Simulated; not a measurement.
Spectroscopic constants of H$_{2}$, closed-shell singlet (the spin of the measured ground state).

Constants: fifth-degree fit in 1/R to seven points, most abundant isotopes. Runs in def2 and cc sets follow the lowest solution found near the PBE0 minimum. The singlet is held restricted. HF and MP2 rows in def2 and cc sets belong to the determinant that coupled cluster picked by its CCSD energy.

CBS: X⁻³ extrapolation of the correlation energy, Hartree–Fock from the larger set.

The values were computed with an electronic-structure code.

D_e counts from each atom's lowest state at the same level, without counterpoise or zero-point energy.

```csv
level,r_e (Å),ω_e (cm⁻¹),ω_e x_e (cm⁻¹),D_e (eV)
HF/def2-TZVPP,0.734,4587,110,-
HF/aug-cc-pV5Z,0.734,4583,110,-
MP2/def2-TZVPP,0.737,4526,110,-
"MP2/CBS(aug-cc-pVQZ, aug-cc-pV5Z)",0.736,4520,110,-
SCS-MP2/aug-cc-pVTZ,0.738,4504,120,-
SCS-MP2/aug-cc-pVQZ,0.737,4501,110,-
CCSD(T)/aug-cc-pV5Z,0.742,…,120,4.74
"CCSD(T)/CBS(aug-cc-pVQZ, aug-cc-pV5Z)",…,…,120,4.75
```

Q: Complete the blanks.

A: 
- CCSD(T)/CBS(aug-cc-pVQZ, aug-cc-pV5Z), r_e (Å): 0.741
- CCSD(T)/CBS(aug-cc-pVQZ, aug-cc-pV5Z), ω_e (cm⁻¹): 4406
- CCSD(T)/aug-cc-pV5Z, ω_e (cm⁻¹): 4403

Measured for the ground state: r_e 0.741 Å [NIST CCCBDB]. ω_e 4401.2 cm-1, ω_e x_e 121.34 cm-1, B_e 60.853 cm-1, α_e 3.0622 cm-1 [Irikura, J. Phys. Chem. Ref. Data 36, 389 (2007)]. D_0 4.477 eV [from 0 K enthalpies of formation in NIST CCCBDB].
